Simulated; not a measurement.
2H WS2, treated with PBE+SOC (plane waves, PAW).

Settings: plane-wave cutoff 520 eV, 12×12×4 k mesh (along the axes of the cell as run), Fermi–Dirac smearing 0.01 eV, PAW data made under PBE.

Properties against volume:

Shape and atoms are relaxed at each volume.

```csv
V (Å³/atom),P (GPa),direct gap at Γ (eV),smallest gap on the k mesh (eV),c (Å)
20.947,0.11,2.525,1.509,14.296
21.383,0.04,2.560,1.543,14.589
21.820,0.00,2.591,1.552,14.883
22.256,-0.03,2.619,1.551,15.178
22.692,-0.05,2.644,1.551,15.474
```

The fundamental gap (1.55 eV at the equilibrium volume, with added k points) lies elsewhere than Γ–Γ.

Measured, for comparison: band gap 1.35 eV (room temperature, not corrected to a static lattice, bulk 2H; as tabulated in Bastos et al. (2019), arXiv:1903.08112).

Note: PBE has no dispersion term, so the layers stand much too far apart at every volume here, including the equilibrium one. Wider spacing weakens the coupling between layers and raises the gap towards that of a single layer, so the difference from the measured gap doesn't show how PBE does at the real spacing.
